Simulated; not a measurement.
1T (CdI2-type) SnS2 was calculated with G0W0@r²SCAN (hard PAW, contour deformation, complete-basis limit).

Run with largest k mesh 9×9×4 (not extrapolated in the mesh).

Cell (measured lattice):

```cif
data_S2Sn
_chemical_formula_sum 'Sn1 S2'
_space_group_name_H-M_alt 'P-3m1'
_space_group_IT_number 164
_space_group_name_Hall '-P 3 2"'
_cell_length_a 3.64560
_cell_length_b 3.64560
_cell_length_c 5.89340
_cell_angle_alpha 90.000
_cell_angle_beta 90.000
_cell_angle_gamma 120.000
loop_
_atom_site_label
_atom_site_type_symbol
_atom_site_symmetry_multiplicity
_atom_site_Wyckoff_symbol
_atom_site_fract_x
_atom_site_fract_y
_atom_site_fract_z
_atom_site_occupancy
Sn1 Sn 1 a 0.00000 0.00000 0.00000 1
S1 S 2 d 0.33333 0.66667 0.25000 1
```

### Question
What does this level give for the band gap?

### Answer

- band gap = 2.44 eV

Measured, for comparison: band gap 2.18 eV (temperature not stated, not corrected to a static lattice, indirect; as tabulated in Gonzalez and Oleynik (2016), arXiv:1609.04381).

Note: filled d or f shells below the valence bands can shift G0W0 gaps through exchange with them, which wasn't tested here; cell and atoms aren't relaxed at this level; the gap holds a correction of +0.06 eV to the complete basis, taken at k points off the band edges; the gap is lowered by 0.05 eV for band edges off the mesh, as the parent functional finds them.

Spin–orbit coupling is not included.

The computed numbers hold no vibrational or temperature effects.

Computing time: about 4 core-hours (a rough figure).

The program is an electronic-structure code.
